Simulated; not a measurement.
A calculation on spinel CdIn2S4 returned lattice constant a 10.917 Å, bulk modulus 73.6 GPa, cohesive energy 3.34 eV/atom.

For reference: lattice constant a 10.838 Å (measured, temperature not stated, no zero-point or thermal correction; as tabulated in Krasnenko and Brik (2014), arXiv:1310.3228); bulk modulus 78 GPa (measured, temperature not stated, not corrected to a static lattice, high-pressure X-ray diffraction (their note d); as tabulated in Krasnenko and Brik (2014), arXiv:1310.3228).

### Question
Which level of theory produced these numbers?
A) PBEsol
B) PBE
C) r²SCAN
D) LDA

### Answer
C, r²SCAN

The others give: PBEsol 10.850 Å, 72.5 GPa, 3.52 eV/atom; PBE 11.016 Å, 63.7 GPa, 3.13 eV/atom; LDA 10.745 Å, 78.7 GPa, 3.95 eV/atom.

Unless a cell is named, each level is at its own relaxed cell (LDA 22.15, PBE 23.87, PBEsol 22.81, r²SCAN 23.24 Å³/atom).

The program's density-functional and Hartree–Fock values are scalar-relativistic unless marked +SOC, with PAW data made under PBE.
